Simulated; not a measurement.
Rock-salt SrTe was calculated with r²SCAN (PAW).

Run with plane-wave cutoff 560 eV, 10×10×10 k mesh, Fermi–Dirac smearing 0.01 eV, scalar-relativistic PAW data made under PBE.

Cell (relaxed at this level):

Space group Fm-3m (No. 225); a = b = c = 6.7059 Å, α = β = γ = 90.00°

```
atom  site  symmetry       x       y       z
----  ----  --------  ------  ------  ------
Sr      4a      m-3m  0.0000  0.0000  0.0000
Te      4b      m-3m  0.5000  0.5000  0.5000
```
(The calculation used a cell of 2 atoms; values per cell refer to that cell.)

### Question
Estimate the bulk modulus, pressure derivative B′ of the bulk modulus, direct gap at Γ, smallest direct gap on the k points sampled and band gap that the calculation returns.

### Answer

- bulk modulus = 34.9 GPa
- pressure derivative B′ of the bulk modulus = 4.2
- direct gap at Γ = 3.52 eV
- smallest direct gap on the k points sampled = 2.91 eV
- band gap = 2.17 eV

Measured, for comparison: bulk modulus 39.5 GPa (temperature not stated, no zero-point or thermal correction; as tabulated in Roshan et al. (2021), arXiv:2110.13857). Computed (rounded) less measured: bulk modulus -12 %.

Spin–orbit coupling is not included; with these elements it can move the gap by several tenths of an eV or more.

Computed values are for the static lattice.

Cost on a shared machine: about 70 core-seconds (a rough figure).

The program is a code for electronic structure.
